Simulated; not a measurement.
Rutile CrO2, treated with PBEsol (PAW).

Run with plane-wave cutoff 520 eV, 12×12×18 k mesh (along the axes of the cell as run), Fermi–Dirac smearing 0.05 eV, spin-polarised with parallel moments, scalar-relativistic PAW data made under PBE.

Cell (relaxed at this level):

```xyz
6
Lattice="4.3921 0.0000 0.0000 0.0000 4.3921 0.0000 0.0000 0.0000 2.8875" Properties=species:S:1:pos:R:3 pbc="T T T"
Cr     0.0000     0.0000     0.0000
Cr     2.1961     2.1961     1.4438
O      1.3320     1.3320     0.0000
O      3.5281     0.8640     1.4438
O      0.8640     3.5281     1.4438
O      3.0601     3.0601     0.0000
```
Starting moments (μB, in the order of the record's atoms Cr Cr O O O O): 2.5 2.5 0.0 0.0 0.0 0.0.

Question: What does this level give for the bulk modulus, magnetic moment (largest site, within a sphere) and pressure derivative B′ of the bulk modulus?

Answer: 
* **bulk modulus**: 256 GPa
* **magnetic moment (largest site, within a sphere)**: 1.70 μB
* **pressure derivative B′ of the bulk modulus**: 5.0

The run finds no gap.

Measured, for comparison: bulk modulus 242 ± 2 GPa (temperature not stated, no zero-point or thermal correction, equation of state from high-pressure X-ray diffraction; as tabulated in Datta et al. (2023), arXiv:2307.04584). Computed (rounded) less measured: bulk modulus +6 %. A static lattice is as a rule a little smaller and stiffer than an uncorrected measurement, which can account for part of this.

Note: the bulk modulus comes from volumes at which shape and atoms were relaxed.

Moments are spin moments.

The computed numbers hold no vibrational or temperature effects.

The result took around 30 core-minutes (rough).

The program is an electronic-structure code.
